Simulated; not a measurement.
With LDA in a plane-wave PAW code, MgI2 in the CdI2 type structure (P-3m1) relaxes to a = 4.076 Å, c = 6.689 Å. Mg has 6 nearest neighbours from 2.88 Å (octahedral); I has 3 nearest neighbours from 2.88 Å (trigonal pyramidal). Its formation energy from the elements is -1.07 eV/atom, with no fitted shifts.

It is gapped at this level: 3.30 eV (indirect). Electrons at the band edge weigh 0.25, 0.64, 0.64 mₑ (principal values). The hole mass is 0.20, 2.9, 2.9 mₑ (principal values).

An equation-of-state fit gives a bulk modulus of 16.7 GPa. The relaxed-ion elastic constants in GPa are C11 = 51.5, C12 = 15.3, C13 = 7.9, C14 = -1.4, C33 = 23.7, C44 = 6.3. The elastic constants imply a Debye temperature near 158 K. Perturbation theory gives ε∞ = 4.75 (xx = yy), 4.32 (zz). Letting the ions move raises it to ε0 = 8.88 (xx = yy), 5.19 (zz). Born charges are Mg +2.19, I -1.10 e. The phonon dispersion is stable (no imaginary branch). Without the LO–TO term the highest mode at Γ lies at 33.4 meV.

Measured, for comparison: ΔH_f (eV/atom) -1.27 [room temperature; 298 K; as given in Amanda Wang, Ryan Kingsbury, Matthew McDermott et al., Scientific Reports (2021), doi:10.1038/s41598-021-94550-5] against -1.07. The calculation is for a static lattice.

The cell was relaxed with LDA under the symmetry of its start. A crystal of weakly bound layers computed without a dispersion correction: the cell and the soft elastic constants depend strongly on that. The references are the lowest solids computed at this level, not always the standard phases. Spin–orbit coupling is left out wherever it is not named.

Potentials: the later of the program's two PAW sets.
